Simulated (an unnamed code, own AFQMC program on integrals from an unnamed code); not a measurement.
# SiC (quintet): AFQMC on the coupled-cluster ladder, cc-pVTZ

How near does AFQMC come to the top of the ladder for SiC (quintet)?

Program: unnamed code, Gaussian basis, and an in-house AFQMC program on its integrals; all values are calculated. Level of theory: cc-pVTZ, frozen cores. These are calculated values, not measurements.

The runs, in order: PBE (unrestricted); r2SCAN (unrestricted); PBE0 (unrestricted); B3LYP (unrestricted); wB97M-V (unrestricted); CCSD(T) on UHF; B2PLYP (unrestricted); CCSDT(Q) on UHF; CCSD(T) on UHF; CCSD(T) on UHF; Phaseless AFQMC, CISD trial on UHF.

**1. The system**

The geometry is a PBE0/def2-TZVP stationary point (not a proven minimum) of the parent state, kept for this charge and spin.

2 atoms, charge 0, spin multiplicity 5.

Atoms are counted from 1 here; the program's logs count them from 0.

Bond lengths: Si1–C2 1.710 Å.

As a file:

```xyz
2
charge 0, multiplicity 5
Si    0.00000    0.00000    0.00000
C     0.00000    0.00000    1.71000
```

**2. PBE (unrestricted)**

Contents of in.yaml:

```yaml
crystal:
  periodic: [false, false, false]
  atoms:
    - {symbol: Si, position_ang: [0.000000, 0.000000, 0.000000]}
    - {symbol: C, position_ang: [0.000000, 0.000000, 1.709998]}
basis:
  gaussian: {orbitals: cc-pVTZ}
magnetization: {spin_polarized: true, initial_magnetization: 4}
hamiltonian: {xc: {name: PBE}}
output: {orbitals: {seedname: orbitals}}
```

Command:

```console
> dft run in.yaml --threads 1 --pin off --events-out ev --progress --plain --max-ram 5120MiB --backend cpu
```

The log of the run:

```text
Functional definition: PBE
  name "PBE"
  cite "Perdew, Burke & Ernzerhof, Phys. Rev. Lett. 77, 3865 (1996) doi:10.1103/PhysRevLett.77.3865"
  parent pbe
  parameter kappa = 0.804
  parameter beta = 0.06672455060314922
  exchange = pbe_x(kappa = kappa, mu = beta*pi^2/3)
  correlation = pbe_c(beta = beta)
439 factors; their error is unknown
mean field evaluation 1: about -8897.3475 eV, gradient 2.4e1 eV
mean field evaluation 2: about -8881.4683 eV, gradient 4.7e1 eV
mean field evaluation 4: about -8900.7429 eV, gradient 5.3e0 eV
mean field evaluation 8: about -8900.9379 eV, gradient 9.3e-2 eV
mean field evaluation 16: about -8900.8570 eV, gradient 2.8e0 eV
mean field -8900.93800680 eV, -327.1034384773 hartree, gradient 2.5e-5 eV, S^2 6.004201; 1 other end points of the search recorded, 0 dependent functions left out
reference -8900.93803663 eV, -327.1034395735 hartree; 12, 8 occupied and 52, 56 virtual orbitals, 439 factors
Total energy: -8900.93803663 eV, -327.1034395735 hartree
```

Run time: 0.84 s. Hardware: 1 thread of AMD EPYC 7R13 (Zen 3), shared host; peak memory 1.6 GiB.

From the report: ⟨S²⟩ of the determinant 6.004 (pure quintet: 6.00).

**3. r2SCAN (unrestricted)**

in.yaml: that of step 2 with these lines changed.

```diff
@@ -8,3 +8,2 @@
 magnetization: {spin_polarized: true, initial_magnetization: 4}
-hamiltonian: {xc: {name: PBE}}
-output: {orbitals: {seedname: orbitals}}
+hamiltonian: {xc: {name: r2SCAN}}
```

Same command.

The log of the run:

```text
Functional definition: r2SCAN
  name "r2SCAN"
  cite "Furness, Kaplan, Ning, Perdew & Sun, J. Phys. Chem. Lett. 11, 8208 (2020) doi:10.1021/acs.jpclett.0c02405"
  cite "Furness, Kaplan, Ning, Perdew & Sun, J. Phys. Chem. Lett. 11, 9248 (2020) doi:10.1021/acs.jpclett.0c03077"
  parent r2scan
  parameter k0 = 0.174
  parameter k1 = 0.065
  parameter a1 = 4.9479
  exchange = r2scan_x(k0 = k0, k1 = k1, a1 = a1)
  correlation = r2scan_c
439 factors; their error is unknown
mean field evaluation 1: about -8902.4073 eV, gradient 2.0e1 eV
mean field evaluation 2: about -8893.3189 eV, gradient 3.7e1 eV
mean field evaluation 4: about -8905.0584 eV, gradient 2.8e0 eV
mean field evaluation 8: about -8905.0990 eV, gradient 1.2e-1 eV
mean field evaluation 16: about -8905.0992 eV, gradient 7.1e-5 eV
mean field evaluation 32: about -8904.8765 eV, gradient 1.6e0 eV
mean field -8905.09916915 eV, -327.2563583732 hartree, gradient 4.0e-5 eV, S^2 6.009632; 4 other end points of the search recorded, 0 dependent functions left out
reference -8905.09917826 eV, -327.2563587079 hartree; 12, 8 occupied and 52, 56 virtual orbitals, 439 factors
Total energy: -8905.09917826 eV, -327.2563587079 hartree
```

Wall time 2.3 s (1 thread of AMD EPYC 7R13 (Zen 3), shared host); peak memory 1.6 GiB.

From the report: ⟨S²⟩ of the determinant 6.010 (pure quintet: 6.00).

**4. PBE0 (unrestricted)**

in.yaml: that of step 3 with these lines changed.

```diff
@@ -8,2 +8,3 @@
 magnetization: {spin_polarized: true, initial_magnetization: 4}
-hamiltonian: {xc: {name: r2SCAN}}
+hamiltonian: {xc: {name: PBE0}}
+output: {orbitals: {seedname: orbitals}}
```

Launched as before.

The log of the run:

```text
Functional definition: PBE0
  name "PBE0"
  cite "Adamo & Barone, J. Chem. Phys. 110, 6158 (1999) doi:10.1063/1.478522"
  cite "Perdew, Burke & Ernzerhof, Phys. Rev. Lett. 77, 3865 (1996) doi:10.1103/PhysRevLett.77.3865"
  parent pbe
  parameter a = 0.25
  parameter kappa = 0.804
  parameter beta = 0.06672455060314922
  exchange = (1 - a)*pbe_x(kappa = kappa, mu = beta*pi^2/3) + a*exact_x
  correlation = pbe_c(beta = beta)
457 factors; their error is unknown
mean field evaluation 1: about -8899.9231 eV, gradient 1.7e1 eV
mean field evaluation 2: about -8897.2735 eV, gradient 2.4e1 eV
mean field evaluation 4: about -8901.7261 eV, gradient 1.2e0 eV
mean field evaluation 8: about -8901.7800 eV, gradient 6.4e-2 eV
mean field evaluation 16: about -8901.7800 eV, gradient 8.7e-6 eV
mean field -8901.78002385 eV, -327.1343820335 hartree, gradient 9.3e-6 eV, S^2 6.005759; 0 other end points of the search recorded, 0 dependent functions left out
reference -8901.78004643 eV, -327.1343828630 hartree; 12, 8 occupied and 52, 56 virtual orbitals, 457 factors
Total energy: -8901.78004643 eV, -327.1343828630 hartree
```

It took 0.67 s on 1 thread of AMD EPYC 7R13 (Zen 3), shared host; peak memory 1.6 GiB.

From the report: ⟨S²⟩ of the determinant 6.006 (pure quintet: 6.00).

**5. B3LYP (unrestricted)**

in.yaml: that of step 4 with these lines changed.

```diff
@@ -8,3 +8,2 @@
 magnetization: {spin_polarized: true, initial_magnetization: 4}
-hamiltonian: {xc: {name: PBE0}}
-output: {orbitals: {seedname: orbitals}}
+hamiltonian: {xc: {name: B3LYP}}
```

Same command.

The log of the run, cut to the lines that bear on the results:

```text
Functional definition: B3LYP
  name "B3LYP"
  cite "Stephens, Devlin, Chabalowski & Frisch, J. Phys. Chem. 98, 11623 (1994) doi:10.1021/j100096a001"
  cite "Becke, Phys. Rev. A 38, 3098 (1988) doi:10.1103/PhysRevA.38.3098"
  cite "Lee, Yang & Parr, Phys. Rev. B 37, 785 (1988) doi:10.1103/PhysRevB.37.785"
  cite "Vosko, Wilk & Nusair, Can. J. Phys. 58, 1200 (1980) doi:10.1139/p80-159"
[...]
448 factors; their error is unknown
[...]
mean field -8906.86095165 eV, -327.3211026858 hartree, gradient 7.0e-5 eV, S^2 6.005085; 2 other end points of the search recorded, 0 dependent functions left out
reference -8906.86113212 eV, -327.3211093182 hartree; 12, 8 occupied and 52, 56 virtual orbitals, 448 factors
Total energy: -8906.86113212 eV, -327.3211093182 hartree
```

Run time: 1.1 s. Hardware: 1 thread of AMD EPYC 7R13 (Zen 3), shared host; peak memory 1.6 GiB.

From the report: ⟨S²⟩ of the determinant 6.005 (pure quintet: 6.00).

**6. wB97M-V (unrestricted)**

in.yaml: that of step 5 with these lines changed.

```diff
@@ -8,2 +8,3 @@
 magnetization: {spin_polarized: true, initial_magnetization: 4}
-hamiltonian: {xc: {name: B3LYP}}
+hamiltonian: {xc: {name: wB97M-V}}
+output: {orbitals: {seedname: orbitals}}
```

The command is unchanged.

The log of the run, cut to the lines that bear on the results:

```text
Functional definition: wB97M-V
  name "wB97M-V"
  cite "Mardirossian & Head-Gordon, J. Chem. Phys. 144, 214110 (2016) doi:10.1063/1.4952647"
  cite "Becke, J. Chem. Phys. 107, 8554 (1997) doi:10.1063/1.475007"
  cite "Vydrov & Van Voorhis, J. Chem. Phys. 133, 244103 (2010) doi:10.1063/1.3521275"
  # Of w^i u^j: cxij and so on, Table III.
[...]
  gx(w, u) = 1 - cx + cx01*u + cx10*w
  gss(w, u) = css00 + css04*u^4 + css10*w + css20*w^2 + css43*w^4*u^3
  gos(w, u) = cos00 + cos10*w + (cos20 + cos21*u)*w^2 + (cos60 + cos61*u)*w^6
[...]
      + integral(e_c_pw_mod_opposite_spin*gos(b97_w_opposite, b97_u_opposite)) + vv10(b, c)
448 factors; their error is unknown
91 factors; integrals over basis functions are off by at most 1.3e-4 eV
[...]
mean field -8905.49672118 eV, -327.2709681410 hartree, gradient 3.8e-5 eV, S^2 6.003067; 0 other end points of the search recorded, 0 dependent functions left out
reference -8905.49674801 eV, -327.2709691268 hartree; 12, 8 occupied and 52, 56 virtual orbitals, 448 factors
Total energy: -8905.49674801 eV, -327.2709691268 hartree
```

Run time: 2.2 s. Hardware: 1 thread of AMD EPYC 7R13 (Zen 3), shared host; peak memory 1.6 GiB.

From the report: ⟨S²⟩ of the determinant 6.003 (pure quintet: 6.00).

**7. CCSD(T) on UHF**

in.yaml: that of step 6 with these lines changed.

```diff
@@ -8,3 +8,2 @@
 magnetization: {spin_polarized: true, initial_magnetization: 4}
-hamiltonian: {xc: {name: wB97M-V}}
-output: {orbitals: {seedname: orbitals}}
+correlation: {method: ccsd_t, electrons: outside_noble_gas, hamiltonian_folder: ham}
```

Command:

```console
> dft run in.yaml --threads 1 --pin off --events-out ev --progress --plain --max-ram 15360MiB --backend cuda --devices 0, --max-vram 18GiB
```

The log of the run, cut to the lines that bear on the results:

```text
Functional definition: HF
  name "HF"
  cite "Fock, Z. Phys. 61, 126 (1930) doi:10.1007/BF01340294"
  parent pbe
[...]
388 factors; integrals over basis functions are off by at most 1.0e-3 eV
[...]
mean field -8886.96273144 eV, -326.5898565808 hartree, gradient 2.5e-6 eV, S^2 6.024266; 7 other end points of the search recorded, 0 dependent functions left out
determinant -8886.96273144 eV, -326.5898565808 hartree, with singles and doubles -8891.81168054 eV, -326.7680521735 hartree
determinant -8884.64414557 eV, -326.5046501216 hartree, with singles and doubles -8889.47606387 eV, -326.6822198439 hartree
determinant -8884.44740373 eV, -326.4974199922 hartree, with singles and doubles -8889.51984242 eV, -326.6838286759 hartree
determinant -8883.88439352 eV, -326.4767297488 hartree, with singles and doubles -8888.74291885 eV, -326.6552772613 hartree
6 core orbitals not correlated: weight in the atoms' cores, before any rotation towards them, 1.000 or more for the frozen orbitals, at most 0.000 for the correlated occupied ones
reference -8886.96273144 eV, -326.5898565808 hartree; 6, 2 occupied and 52, 56 virtual orbitals, 388 factors
second order -3.88765415 eV of doubles, -0.00000000 eV of singles
cycle   1  -4.78859905 eV  change   -3.6e-1 eV  update   2.4e-2
[...]
cycle  10  -4.82845583 eV  change   -5.3e-6 eV  update   9.9e-6
perturbative correction -0.22246799 eV, -0.0081755477 hartree
Total energy: -8892.01365526 eV, -326.7754746075 hartree
```

It took 7.5 s on 1 × NVIDIA H100 80GB HBM3 with 1 thread of AMD EPYC 7R13 (Zen 3), shared host; peak host memory 1.6 GiB.

From the report: ⟨S²⟩ of the determinant 6.024 (pure quintet: 6.00); correlation -5.0509 eV; T1 0.051; largest double amplitude 0.09.

This run also writes the integrals to the folder ham.

**8. B2PLYP (unrestricted)**

in.yaml: that of step 7 with these lines changed.

```diff
@@ -8,2 +8,3 @@
 magnetization: {spin_polarized: true, initial_magnetization: 4}
-correlation: {method: ccsd_t, electrons: outside_noble_gas, hamiltonian_folder: ham}
+hamiltonian: {xc: {name: B2PLYP}}
+correlation: {electrons: outside_noble_gas}
```

Command:

```console
> dft run in.yaml --threads 1 --pin off --events-out ev --progress --plain --max-ram 5120MiB --backend cpu
```

The log of the run, cut to the lines that bear on the results:

```text
Functional definition: B2PLYP
  name "B2PLYP"
  cite "Grimme, J. Chem. Phys. 124, 034108 (2006) doi:10.1063/1.2148954"
  cite "Becke, Phys. Rev. A 38, 3098 (1988) doi:10.1103/PhysRevA.38.3098"
  cite "Lee, Yang & Parr, Phys. Rev. B 37, 785 (1988) doi:10.1103/PhysRevB.37.785"
[...]
388 factors; integrals over basis functions are off by at most 1.0e-3 eV
[...]
mean field -8900.74979103 eV, -327.0965216754 hartree, gradient 7.3e-6 eV, S^2 6.008954; 0 other end points of the search recorded, 0 dependent functions left out
6 core orbitals not correlated: weight in the atoms' cores, before any rotation towards them, 1.000 or more for the frozen orbitals, at most 0.000 for the correlated occupied ones
reference -8900.74990625 eV, -327.0965259096 hartree; 6, 2 occupied and 52, 56 virtual orbitals, 388 factors
second order -5.24296552 eV of doubles, -0.00000000 eV of singles
Total energy: -8902.16550694 eV, -327.1485482754 hartree
```

Wall time 0.99 s (1 thread of AMD EPYC 7R13 (Zen 3), shared host); peak memory 1.6 GiB.

From the report: ⟨S²⟩ of the determinant 6.009 (pure quintet: 6.00).

(Part 1 of 2 ends here.)
